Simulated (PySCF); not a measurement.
# BP86/pcseg-0 run of C2H5Al (AlH2(vinyl))

What is the vertical ionisation energy of C2H5Al (AlH2(vinyl)) at BP86/pcseg-0? The job is set up through a Python script.

The results are computed with PySCF 2.14.0.

### 1 The molecule

The species is C2H5Al (8 atoms), meant as a singlet with charge 0. As SMILES, `[H][Al]([H])[CH]=C`. Geometry: a GFN2-xTB relaxation, a rough one for these elements and not checked as a minimum.

Bond lengths: Al1–C4 1.981 Å, C4–C5 1.340 Å, Al1–H2 1.551 Å, Al1–H3 1.551 Å, C4–H6 1.097 Å, C5–H7 1.082 Å, C5–H8 1.084 Å. Angles: Al1–C4–C5 123.2°, Al1–C4–H6 122.3°, C5–C4–H6 114.5°, H2–Al1–C4 123.4°, H3–Al1–C4 123.4°, C4–C5–H7 121.7°, C4–C5–H8 123.3°, H2–Al1–H3 113.2°, H7–C5–H8 115.0°.

### 2 The energy at BP86/pcseg-0

run.py reads:

```python
from pyscf import gto, dft

molecule = gto.M(
    atom='''
Al     1.432186     2.349326    -0.779890
H      4.356990     2.514829    -0.704320
H      0.127575     4.973627    -0.805193
C     -0.446580    -0.888927    -0.817307
C     -1.291004    -2.026353     1.281423
H     -0.878099    -1.900422    -2.574147
H     -0.987476    -1.221462     3.135944
H     -2.313573    -3.800598     1.263490
''',
    basis='pcseg-0',
    verbose=4,
    unit='bohr',
    max_memory=1860,
)

ks = dft.RKS(molecule, xc='bp86')
ks.grids.level = 4
ks.conv_tol = 1e-10
ks.kernel()
if not ks.converged:
    ks = ks.newton().run(ks.mo_coeff, ks.mo_occ)

e_tot = ks.e_tot
print(f'total energy: {e_tot:.8f} hartree')
```

On the command line:

```bash
$ OMP_NUM_THREADS=1 python run.py
```

What it wrote:

```text
PySCF version 2.14.0

[INPUT] num. atoms = 8
[INPUT] num. electrons = 30
[INPUT] charge = 0
[INPUT] spin (= nelec alpha-beta = 2S) = 0
[INPUT] symmetry False subgroup None
[INPUT] Mole.unit = bohr
[INPUT] Symbol           X                Y                Z      unit          X                Y                Z       unit  Magmom
[INPUT]  1 Al     0.757880192999   1.243209780222  -0.412700015024 AA    1.432186000000   2.349326000000  -0.779890000000 Bohr   0.0
[INPUT]  2 H      2.305619816206   1.330790196161  -0.372710093195 AA    4.356990000000   2.514829000000  -0.704320000000 Bohr   0.0
[INPUT]  3 H      0.067509782683   2.631930064016  -0.426089785992 AA    0.127575000000   4.973627000000  -0.805193000000 Bohr   0.0
[INPUT]  4 C     -0.236319958853  -0.470399910571  -0.432500238725 AA   -0.446580000000  -0.888927000000  -0.817307000000 Bohr   0.0
[INPUT]  5 C     -0.683169896007  -1.072299828879   0.678099849149 AA   -1.291004000000  -2.026353000000   1.281423000000 Bohr   0.0
[INPUT]  6 H     -0.464669979732  -1.005660013531  -1.362179929958 AA   -0.878099000000  -1.900422000000  -2.574147000000 Bohr   0.0
[INPUT]  7 H     -0.522549795530  -0.646369854405   1.659470099521 AA   -0.987476000000  -1.221462000000   3.135944000000 Bohr   0.0
[INPUT]  8 H     -1.224290107400  -2.011189849468   0.668610114225 AA   -2.313573000000  -3.800598000000   1.263490000000 Bohr   0.0

nuclear repulsion = 83.046330502574
number of shells = 11
number of NR pGTOs = 72
number of NR cGTOs = 41
basis = pcseg-0
ecp = {}

******** <class 'pyscf.dft.rks.RKS'> ********
method = RKS
initial guess = minao
damping factor = 0
level_shift factor = 0
DIIS = <class 'pyscf.scf.diis.CDIIS'>
diis_start_cycle = 1
diis_space = 8
diis_damp = 0
SCF conv_tol = 1e-10
SCF conv_tol_grad = None
SCF max_cycles = 50
direct_scf = True
direct_scf_tol = 1e-13
XC library pyscf.dft.libxc version 7.0.0
    S. Lehtola, C. Steigemann, M. J.T. Oliveira, and M. A.L. Marques.,  SoftwareX 7, 1–5 (2018)
XC functionals = bp86
    A. D. Becke.,  Phys. Rev. A 38, 3098 (1988)
    J. P. Perdew.,  Phys. Rev. B 33, 8822 (1986)
radial grids:
    Treutler-Ahlrichs [JCP 102, 346 (1995); DOI:10.1063/1.469408] (M4) radial grids

becke partition: Becke, JCP 88, 2547 (1988); DOI:10.1063/1.454033
pruning grids: <function nwchem_prune>
grids dens level: 4
symmetrized grids: False
atomic radii adjust function: <function treutler_atomic_radii_adjust>
small_rho_cutoff = 0
Set gradient conv threshold to 1e-05
Initial guess from minao.
tot grids = 164448
init E= -321.036445549769
  HOMO = -0.310084045612622  LUMO = -0.110263644063209  gap/eV = 5.43739
cycle= 1 E= -321.100262530572  delta_E= -0.0638  |g|= 0.367  |ddm|= 2.76
  HOMO = -0.185955714106231  LUMO = -0.0909956593717509  gap/eV = 2.58399
cycle= 2 E= -321.066035205043  delta_E= 0.0342  |g|= 0.502  |ddm|= 1.06
  HOMO = -0.245946382441099  LUMO = -0.0908550386313161  gap/eV = 4.22025
cycle= 3 E= -321.136451223094  delta_E= -0.0704  |g|= 0.113  |ddm|= 0.689
  HOMO = -0.247796696215303  LUMO = -0.0883164124833506  gap/eV = 4.33968
cycle= 4 E= -321.139743752749  delta_E= -0.00329  |g|= 0.0467  |ddm|= 0.161
  HOMO = -0.246099875347368  LUMO = -0.0894037683469648  gap/eV = 4.26392
cycle= 5 E= -321.140382750574  delta_E= -0.000639  |g|= 0.00665  |ddm|= 0.0591
  HOMO = -0.246763420207638  LUMO = -0.0900285134489638  gap/eV = 4.26497
cycle= 6 E= -321.140398423988  delta_E= -1.57e-05  |g|= 0.000711  |ddm|= 0.012
  HOMO = -0.246698819853997  LUMO = -0.0898614089285563  gap/eV = 4.26776
cycle= 7 E= -321.14039863763  delta_E= -2.14e-07  |g|= 7.62e-05  |ddm|= 0.00161
  HOMO = -0.246695885806298  LUMO = -0.0898657157287217  gap/eV = 4.26757
cycle= 8 E= -321.140398640789  delta_E= -3.16e-09  |g|= 8.71e-06  |ddm|= 0.000222
  HOMO = -0.246697389009412  LUMO = -0.0898658987314405  gap/eV = 4.26760
cycle= 9 E= -321.140398640817  delta_E= -2.76e-11  |g|= 1.97e-06  |ddm|= 1.93e-05
  HOMO = -0.246697761305827  LUMO = -0.0898661475896472  gap/eV = 4.26761
Extra cycle  E= -321.140398640818  delta_E= -9.09e-13  |g|= 1.98e-06  |ddm|= 8.81e-06
converged SCF energy = -321.140398640818
total energy: -321.14039864 hartree
```

Wall time 4.2 s (1 thread of Arm Neoverse V2, shared host); peak memory 0.26 GiB.

### 3 The doublet cation, same level

input.xyz reads:

```xyz
8

Al     0.757880     1.243210    -0.412700
H      2.305620     1.330790    -0.372710
H      0.067510     2.631930    -0.426090
C     -0.236320    -0.470400    -0.432500
C     -0.683170    -1.072300     0.678100
H     -0.464670    -1.005660    -1.362180
H     -0.522550    -0.646370     1.659470
H     -1.224290    -2.011190     0.668610
```

calc.py reads:

```python
from pyscf import gto, dft

mol = gto.M(
    atom='input.xyz',
    verbose=3,
    spin=1,
    basis='pcseg-0',
    charge=1,
    max_memory=1860,
)

myscf = dft.UKS(mol)
myscf.xc = 'bp86'
myscf.conv_tol = 1e-10
myscf.grids.level = 4
myscf.kernel()
if not myscf.converged:
    myscf = myscf.newton().run(myscf.mo_coeff, myscf.mo_occ)

e_tot = myscf.e_tot
print('E(%s) = %.9f' % ('BP86', e_tot))
```

On the command line:

```bash
$ OMP_NUM_THREADS=1 python calc.py
```

What it wrote:

```text
converged SCF energy = -320.781173058176  <S^2> = 0.75362572  2S+1 = 2.0036224
E(BP86) = -320.781173058
```

Run time: 8.1 s. Hardware: 1 thread of Arm Neoverse V2, shared host; peak memory 0.26 GiB.

### 4 Results

Level: BP86/pcseg-0.

| quantity | value |
| --- | --- |
| singlet C2H5Al: total energy | -321.14040 Eh |
| singlet C2H5Al: dipole moment | 0.88 D |
| singlet C2H5Al: HOMO energy | -6.71 eV |
| singlet C2H5Al: LUMO energy | -2.45 eV |
| singlet C2H5Al: HOMO–LUMO gap | 4.27 eV |
| doublet cation: total energy | -320.78117 Eh |
| doublet cation: HOMO energy (highest over α and β) | -13.38 eV |
| doublet cation: LUMO energy (lowest over α and β) | -12.80 eV |
| doublet cation: ⟨S²⟩ | 0.754 |
| vertical ionisation energy (to the doublet cation) | 9.775 eV |

What this shows: The vertical ionisation energy comes to 9.78 eV (225 kcal/mol). −ε(HOMO) before ionisation, 6.71 eV, is 3.06 eV below this ionisation energy. Mulliken charges (singlet C2H5Al) run from -0.70 on C4 to +0.95 on Al1. Mulliken charges (doublet cation) run from -0.66 on C4 to +1.14 on Al1.
